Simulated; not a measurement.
Rock-salt RbI was calculated with r²SCAN0 (PAW).

Run with plane-wave cutoff 520 eV, 6×6×6 k mesh, Fermi–Dirac smearing 0.01 eV, scalar-relativistic PAW data made under PBE.

A third-order Birch–Murnaghan fit to the energies gives V0 = 50.257 Å³/atom, B0 = 11.2 GPa, B′ = 5.1.

| V (Å³/atom) | P (GPa) |
|---|---|
| 47.773 | 0.646 |
| 48.748 | (withheld) |
| 50.288 | -0.007 |
| 51.545 | (withheld) |
| 52.802 | (withheld) |

**Question.** Estimate the withheld pressures from this fit; the answers are the runs' own values.

**Answer.** 
- 48.748, P (GPa): 0.369
- 51.545, P (GPa): -0.265
- 52.802, P (GPa): -0.487

The formula P = (3/2) B0 (x^(7/3) − x^(5/3)) [1 + (3/4)(B′ − 4)(x^(2/3) − 1)] with x = V0/V meets the computed pressures within 0.01 GPa when these rounded values are put in.

Measured, for comparison: bulk modulus 13.1 GPa (4 K, zero-point motion not removed; as tabulated in Doll and Stoll (1998), arXiv:cond-mat/9801031); equilibrium volume per atom 47.89 Å³/atom (low temperature, zero-point motion not removed; as tabulated in Doll and Stoll (1998), arXiv:cond-mat/9801031). Computed (rounded) less measured: bulk modulus -15 %, equilibrium volume per atom +4.9 %.

Spin–orbit coupling is not included.

The computed numbers hold no vibrational or temperature effects.
